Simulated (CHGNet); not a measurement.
CsCl-type TlBr

These are the machine-learned potential CHGNet-r²SCAN (trained on r²SCAN data) values and carry that method's errors.

Cell: relaxed at this level.

| Quantity | Result |
|---|---|
| lattice constant a | 3.974 Å |
| volume per atom | 31.39 Å³/atom |

Measured, for comparison: lattice constant a 3.984 Å, equilibrium volume per atom 31.62 Å³/atom (temperature not stated, no zero-point or thermal correction; as tabulated in Du and Singh (2010), arXiv:1001.5458). Computed (rounded) less measured: lattice constant a -0.3 %, equilibrium volume per atom -0.7 %. A static lattice is as a rule a little smaller and stiffer than an uncorrected measurement, which narrows the difference in the equilibrium volume per atom and would widen misses of the other sign.

A machine-learned potential is trained on density-functional data: it inherits that level's misses and adds fitting errors of its own.

Note: the model gives imaginary modes for this phase (in the spectrum interpolated from a supercell); the model's elastic tensor is not positive definite here.
